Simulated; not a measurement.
# Property card for MgTe

MgTe:
```xyz
2
Lattice="0.0000 3.2545 3.2545 3.2545 0.0000 3.2545 3.2545 3.2545 0.0000" Properties=species:S:1:pos:R:3 pbc="T T T"
Te     4.8818     4.8818     4.8818
Mg     0.0000     0.0000     0.0000
```

Space group F-43m (No. 216), zinc blende; conventional cell a = b = c = 6.5090 Å, α = β = γ = 90.00°.

Method: PBE in a plane-wave PAW code. Geometry: relaxed at this level of theory. Other levels are named where they apply.

### Cell and energy

```
Quantity                                                      Result
-----------------------------------------------------  -------------
Volume per atom                                             34.47 Å³
Density                                                   3.66 g/cm³
Formation energy from the elements (no fitted shifts)  -0.88 eV/atom
```

### Electronic structure

```
Property                                                                                                                  Result
---------------------------------------------------------------------  ---------------------------------------------------------
Band gap                                                                                                        2.33 eV (direct)
Valence-band maximum                                                                                                        at Γ
Conduction-band minimum                                                                                                     at Γ
Electron effective mass                                                                                      0.17 mₑ (isotropic)
Electron effective mass with spin–orbit coupling                                                             0.17 mₑ (isotropic)
Hole effective mass, band 1 of 3 at the edge                             0.92 along [100], 8.1 along [110], 2.2 along [111] (mₑ)
Hole effective mass, band 2 of 3 at the edge                            0.92 along [100], 0.92 along [110], 2.2 along [111] (mₑ)
Hole effective mass, band 3 of 3 at the edge                           0.20 along [100], 0.17 along [110], 0.16 along [111] (mₑ)
Hole effective mass with spin–orbit coupling, band 1 of 2 at the edge    0.85 along [100], 1.6 along [110], 2.1 along [111] (mₑ)
Hole effective mass with spin–orbit coupling, band 2 of 2 at the edge  0.23 along [100], 0.21 along [110], 0.20 along [111] (mₑ)
HSE06 gap on the PBE cell                                                                                                3.17 eV
Gap with spin–orbit coupling                                                                                             2.07 eV
```

### Mechanics

```
Property                                                                                     Result
-----------------------------------------------------------  --------------------------------------
Bulk modulus (Birch–Murnaghan fit)                                                         33.9 GPa
Pressure derivative B′                                                                          4.2
Elastic constants (relaxed ions, GPa)                            C11 = 44.1, C12 = 28.9, C44 = 17.4
Mechanical stability                                         stable (all eigenvalues of C positive)
Hill bulk and shear moduli                                                        34.0 and 12.5 GPa
Young's modulus                                                                            33.4 GPa
Poisson's ratio                                                                                0.34
Debye temperature from the elastic constants                                                  190 K
Piezoelectric stress constants (proper, relaxed ions, C/m²)                 e14 = e25 = e36 = -0.08
```

### Dielectric response

```
Quantity                                                                 Value
--------------------------------------------------------  --------------------
Electronic dielectric constant ε∞ (DFPT)                                  5.51
Static dielectric constant ε0 (ions relaxed, cell fixed)                  8.01
Born charges (a third of the trace)                       Te -1.94, Mg +1.94 e
```

### Phonons

```
Quantity                                                                  Result
--------------------------------------------------  ----------------------------
Highest zone-centre frequency (without LO–TO term)                      230 cm⁻¹
Zone-centre stability                                     no imaginary mode at Γ
Dynamical stability on the path                     stable (no imaginary branch)
Zero-point energy                                                  28.2 meV/atom
Vibrational entropy at 300 K                             39.0 J/(K·mol of atoms)
```

### Charges

```
Quantity                      Value
-------------  --------------------
Bader charges  Te -1.54, Mg +1.54 e
```

Measured values beside these (the calculation is for a static lattice, so differences also hold thermal and zero-point effects unless the basis says static lattice):

| quantity | measured | PBE | basis and source |
|---|---|---|---|
| gap (eV) | 3.67 | 2.33 (2.07 with spin–orbit coupling); HSE06 3.17 | 0 K or low temperature; 2 K; as given in arXiv:1206.3780 |

The cell was relaxed with PBE under the symmetry of its start. Signs of piezoelectric constants follow the polarity of the cell as given. The references are the lowest solids computed at this level, not always the standard phases. Spin–orbit coupling is left out wherever it is not named.

Potentials: the later of the program's two PAW sets.
